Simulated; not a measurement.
In r²SCAN in a plane-wave PAW code, BN in the zinc blende structure (F-43m) relaxes to a = 3.610 Å. N has 4 nearest neighbours from 1.56 Å (tetrahedral); B has 4 nearest neighbours from 1.56 Å (tetrahedral). Against the elements it lies at -1.31 eV/atom, with no fitted shifts.

It is gapped at this level: 5.00 eV (indirect). The valence maximum lies at Γ and the conduction minimum at X (3 equivalent valleys). HSE06 on the same cell gives 5.79 eV. Electrons at the band edge weigh 0.29, 0.29, 0.87 mₑ (principal values).

An equation-of-state fit gives a bulk modulus of 392 GPa. The relaxed-ion elastic constants in GPa are C11 = 824, C12 = 176, C44 = 467. The elastic constants imply a Debye temperature near 1940 K. Perturbation theory gives ε∞ = 4.45. Letting the ions move raises it to ε0 = 6.93. Born charges are N -1.98, B +1.98 e. The phonon dispersion is stable (no imaginary branch). Without the LO–TO term the highest mode at Γ lies at 1044 cm⁻¹. Bader charges are N -2.26, B +2.26 e.

Measured, for comparison: gap (eV) 6.20 [room temperature; 300 K; as given in arXiv:1206.3780] against 5.00; HSE06 5.79; a (Å) 3.593 [static lattice; 0 K; as given in Tamar Goldzak, Xiao Wang, Hong-Zhou Ye et al., The Journal of Chemical Physics (2022), arXiv:2208.04865] against 3.610; B₀ (GPa) 410 [static lattice; 0 K; as given in Daniel Mejia-Rodriguez, S. B. Trickey, Physical review. B. (2018), arXiv:1807.09216] against 392. The calculation is for a static lattice.

The cell was relaxed with r²SCAN under the symmetry of its start. The references are the lowest solids computed at this level, not always the standard phases (solids in place of the gases).

Potentials: the later of the program's two PAW sets.
